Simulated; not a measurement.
According to DFT-PBE with PAW potentials, SiNi in the orthorhombic phase (Pnma; Si on 4c, Ni on 4c) relaxes to a = 5.139 Å, b = 3.397 Å, c = 5.598 Å. Against the elements it lies at -0.50 eV/atom, with no fitted shifts.

Electronic character: metallic (no gap).

Measured, for comparison: ΔH_f (eV/atom) -0.44 [room temperature; 298 K; as given in Amanda Wang, Ryan Kingsbury, Matthew McDermott et al., Scientific Reports (2021), doi:10.1038/s41598-021-94550-5] against -0.50. The calculation is for a static lattice.

The cell keeps a stress of up to 0.3 GPa. The cell was relaxed with PBE under the symmetry of its start. The run is not spin-polarised. The references are the lowest solids computed at this level, not always the standard phases.

Potentials: the earlier of the program's two PAW sets.
